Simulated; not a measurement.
For bcc K, r²SCAN (plane waves, PAW) gives:

| Item | Result |
|---|---|
| lattice parameter a | 5.348 Å |
| bulk modulus B0 | 3.44 GPa |
| cohesive energy | 0.85 eV/atom |

Problem. What does HSE06 (PAW) give for the same quantities?

Solution. 
- lattice constant a: 5.331 Å (shrinks by 0.3 %)
- bulk modulus: 3.47 GPa (is nearly the same)
- cohesive energy: 0.84 eV/atom (hardly moves)

For comparison: lattice constant a 5.212 Å (measured, low-temperature or extrapolated to 0 K; zero-point anharmonic expansion removed; as tabulated in Csonka et al. (2009), arXiv:0903.4037); bulk modulus 3.75 GPa (measured, corrected for temperature and zero-point phonon effects; as tabulated in Levämäki et al. (2014), arXiv:1402.3671); cohesive energy 0.94 ± 0.008 eV/atom (measured, from 0 K enthalpies of formation; zero-point vibration energy (9/8 kB θD) added; as tabulated in Csonka et al. (2009), arXiv:0903.4037).

Changes are worked out from the printed values.

Unless a cell is named, each level is at its own relaxed cell (r²SCAN 76.48, HSE06 75.75 Å³/atom).

Caveats: hybrids on metals are sensitive to the k mesh (HSE06). The program's density-functional and Hartree–Fock values are scalar-relativistic unless marked +SOC, with PAW data made under PBE.

The program is a code for electronic structure.
